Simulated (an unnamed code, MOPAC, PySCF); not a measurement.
## How well does each level of theory give the band gap of diamond?

Reference value: 5.48 eV (measured, low temperature, zero-point motion not removed; as tabulated in arXiv:1206.3780).

What do PM6 semi-empirical Hartree-Fock (MOPAC), LDA, PBE, PBEsol, PBE-D4, r²SCAN+rVV10, B3LYP (VWN-RPA form), PBE0, r²SCAN0, Hartree–Fock, G0W0@HSE06, G0W0@PBE0 give, and how far is each from the reference?


```json
[
 {"level (code)": "PM6 semi-empirical Hartree-Fock (MOPAC)", "value (eV)": "9.91", "cell (Å³/atom)": "5.80", "difference (eV)": "+4.43"},
 {"level (code)": "LDA (unnamed code)", "value (eV)": "4.10 (indirect)", "cell (Å³/atom)": "5.67", "difference (eV)": "-1.38"},
 {"level (code)": "PBE (unnamed code)", "value (eV)": "4.14 (indirect)", "cell (Å³/atom)": "5.67", "difference (eV)": "-1.34"},
 {"level (code)": "PBEsol (unnamed code)", "value (eV)": "4.01 (indirect)", "cell (Å³/atom)": "5.67", "difference (eV)": "-1.47"},
 {"level (code)": "PBE-D4 (unnamed code)", "value (eV)": "4.16 (indirect)", "cell (Å³/atom)": "5.63", "difference (eV)": "-1.32"},
 {"level (code)": "r²SCAN+rVV10 (unnamed code)", "value (eV)": "4.34 (indirect)", "cell (Å³/atom)": "5.63", "difference (eV)": "-1.14"},
 {"level (code)": "B3LYP (VWN-RPA form) (unnamed code)", "value (eV)": "5.98 (indirect)", "cell (Å³/atom)": "5.67", "difference (eV)": "+0.50"},
 {"level (code)": "PBE0 (unnamed code)", "value (eV)": "6.03 (indirect)", "cell (Å³/atom)": "5.67", "difference (eV)": "+0.55"},
 {"level (code)": "r²SCAN0 (unnamed code)", "value (eV)": "6.13 (indirect)", "cell (Å³/atom)": "5.67", "difference (eV)": "+0.65"},
 {"level (code)": "Hartree–Fock (unnamed code)", "value (eV)": "12.56 (indirect)", "cell (Å³/atom)": "5.67", "difference (eV)": "+7.08"},
 {"level (code)": "G0W0@HSE06 (unnamed code)", "value (eV)": "6.00 (indirect)", "cell (Å³/atom)": "5.67", "difference (eV)": "+0.52"},
 {"level (code)": "G0W0@PBE0 (PySCF)", "value (eV)": "6.08 ± 0.04", "cell (Å³/atom)": "5.67", "difference (eV)": "+0.60"}
]
```

Leaving aside PM6 semi-empirical Hartree-Fock (MOPAC) (doubt noted below): Once the reference is moved by up to 0.38 eV (a margin picked here for doubts on the reference and the settings, and for temperature and zero-point motion) and values within 0.03 eV count as equal, the nearest can be B3LYP (VWN-RPA form) (+0.50 eV), G0W0@HSE06 (+0.52 eV) or r²SCAN+rVV10 (-1.14 eV). Farthest off among them: Hartree–Fock (+7.08 eV).

Density-functional gaps are differences of (generalised) Kohn–Sham levels of a static lattice; semilocal ones lie below quasiparticle gaps as a rule. Measured gaps hold zero-point and thermal shifts unless a correction is named.  A ± on a computed value is a rough bar: the spread of its extrapolation, a floor set from checks against published values, or a statistical error. PM6 semi-empirical Hartree-Fock (MOPAC): the gap is read on the k mesh or supercell of the run alone and can be too large. PM6 semi-empirical Hartree-Fock (MOPAC): the method was fitted mainly to molecules. PM6 semi-empirical Hartree-Fock (MOPAC): gaps of these semi-empirical methods are Hartree–Fock-like level differences, and their formation enthalpies are fitted 298 K values. G0W0@HSE06: GW on a hybrid start was not checked against another program. G0W0@HSE06: the correction to the complete basis was taken at k points off the band edges. Values are at the measured cell; PM6 semi-empirical Hartree-Fock (MOPAC) at the level's own relaxed cell; PBE-D4 at the level's own equilibrium cell; r²SCAN+rVV10 at the level's own relaxed cell. Cutoffs and k meshes differ between the levels. The unnamed code's density-functional and Hartree–Fock values are scalar-relativistic unless marked +SOC, with PAW data made under PBE.

Differences are worked out from the printed values.

The unnamed code is a program for electronic structure.
